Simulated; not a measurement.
# Hf3N4, first-principles data

Hf$_{3}$N$_{4}$:
```yaml
crystal:
  lattice:
    - [-3.29828, 3.29828, 3.29828]
    - [3.29828, -3.29828, 3.29828]
    - [3.29828, 3.29828, -3.29828]
  atoms:
    - { symbol: Hf, position: [0.25000, 0.62500, 0.37500] }
    - { symbol: Hf, position: [0.37500, 0.25000, 0.62500] }
    - { symbol: Hf, position: [0.75000, 0.87500, 0.12500] }
    - { symbol: Hf, position: [0.12500, 0.75000, 0.87500] }
    - { symbol: Hf, position: [0.62500, 0.37500, 0.25000] }
    - { symbol: Hf, position: [0.87500, 0.12500, 0.75000] }
    - { symbol: N, position: [0.14127, 0.14127, 0.14127] }
    - { symbol: N, position: [0.85873, 0.50000, 0.00000] }
    - { symbol: N, position: [0.50000, 0.00000, 0.35873] }
    - { symbol: N, position: [0.00000, 0.85873, 0.50000] }
    - { symbol: N, position: [0.35873, 0.50000, 0.00000] }
    - { symbol: N, position: [0.64127, 0.64127, 0.64127] }
    - { symbol: N, position: [0.00000, 0.35873, 0.50000] }
    - { symbol: N, position: [0.50000, 0.00000, 0.85873] }
```

Space group I-43d (No. 220); conventional cell a = 6.597 Å, b = 6.597 Å, c = 6.597 Å, α = 90.00°, β = 90.00°, γ = 90.00°.

Method: LDA in a plane-wave PAW code. Geometry: relaxed at this level of theory. Other levels are named where they apply.

### Cell and energy

* **Volume per atom**: 10.25 Å³
* **Density**: 13.69 g/cm³
* **Formation energy from the elements (no fitted shifts)**: -1.91 eV/atom

### Electronic structure

Band gap: 1.01 eV (direct)
Valence-band maximum: at Γ
Conduction-band minimum: at Γ
Electron effective mass, band 1 of 2 at the edge: 0.41 along [100], 0.37 along [110], 0.33 along [111] (mₑ)
Electron effective mass, band 2 of 2 at the edge: 0.28 along [100], 0.30 along [110], 0.33 along [111] (mₑ)
Hole effective mass, band 1 of 3 at the edge: 0.95 along [111] (mₑ)
Hole effective mass, band 2 of 3 at the edge: 0.22 along [100], 0.33 along [110], 0.40 along [111] (mₑ)
Hole effective mass, band 3 of 3 at the edge: 0.64 along [110], 0.95 along [111] (mₑ)

### Mechanics

Elastic constants (relaxed ions, GPa): C11 = 501, C12 = 164, C44 = 158
Mechanical stability: stable (all eigenvalues of C positive)
Hill bulk and shear moduli: 276 and 162 GPa
Young's modulus: 406 GPa
Poisson's ratio: 0.25
Debye temperature from the elastic constants: 524 K
Piezoelectric stress constants (proper, relaxed ions, C/m²): e14 = e25 = e36 = -1.16

### Phonons

- Highest zone-centre frequency (without LO–TO term) = 692 cm⁻¹
- Zone-centre stability = no imaginary mode at Γ

Measured values beside these (the calculation is for a static lattice, so differences also hold thermal and zero-point effects unless the basis says static lattice):

| quantity | measured | LDA | basis and source |
|---|---|---|---|
| gap (eV) | 1.80 | 1.01 (no spin–orbit coupling) | N 1s X-ray absorption and emission; temperature not stated; as given in Mikhail Yablonskikh, Dmytro Dzivenko, Judith Bourguille et al., physica status solidi (a) (2013), doi:10.1002/pssa.201330338 |

The cell was relaxed with LDA under the symmetry of its start. The run is not spin-polarised. Signs of piezoelectric constants follow the polarity of the cell as given. The references are the lowest solids computed at this level, not always the standard phases (solids in place of the gases). Spin–orbit coupling is left out wherever it is not named.

Potentials: the later of the program's two PAW sets.
